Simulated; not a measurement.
With PBE+D3(BJ) (plane waves, PAW), Pt in the fcc (Cu type) structure (Fm-3m) relaxes to a = 3.928 Å. Pt has 12 nearest neighbours from 2.78 Å (cuboctahedral).

Electronic character: metallic (no gap).

An equation-of-state fit gives a bulk modulus of 276 GPa. The relaxed-ion elastic constants in GPa are C11 = 347, C12 = 241, C44 = 88.7. The elastic constants imply a Debye temperature near 249 K.

Measured, for comparison: a (Å) 3.913 [static lattice; 0 K; as given in Daniel Mejia-Rodriguez, S. B. Trickey, Physical review. B. (2018), arXiv:1807.09216] against 3.928; B₀ (GPa) 289 [static lattice; 0 K; as given in H. Levämäki, M. P. J. Punkkinen, K. Kokko et al., Physical Review B (2014), arXiv:1402.3671] against 276; C11 (GPa) 358 [0 K or low temperature; 0 K; as given in Changle Li, Song Lu, Levente Vitos, Scripta Materialia (2021), arXiv:2102.01972] against 347. The calculation is for a static lattice.

The cell was relaxed with PBE+D3(BJ) under the symmetry of its start. No spin polarisation was allowed. The pairwise dispersion correction was not fitted to metals. As this level gives no gap, shear constants depend on the k-mesh and smearing (Fermi–Dirac, 0.1 eV here). On the denser mesh and wider smearing of the elastic run this cell carries a stress of 0.4 GPa. Scalar-relativistic: spin–orbit coupling is off unless named, which matters more the heavier the elements.

Potentials: the later of the program's two PAW sets.
